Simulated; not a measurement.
Question: Pd (fcc (Cu type), space group No. 225) is relaxed with the unnamed program at the LDA level (PAW). What lattice parameters of the conventional cell result?

Answer: a = 3.839 Å.

Measured, for comparison: a (Å) 3.876 [static lattice; 0 K; as given in Daniel Mejia-Rodriguez, S. B. Trickey, Physical review. B. (2018), arXiv:1807.09216] against 3.839. The calculation is for a static lattice.

Space group Fm-3m (fcc (Cu type)). Symmetry was held in the LDA relaxation. No spin polarisation was allowed.

Potentials: the earlier of the program's two PAW sets. The files were generated under PBE; for other functionals the program regenerates the frozen cores, and for LDA and PBEsol the local potential too.
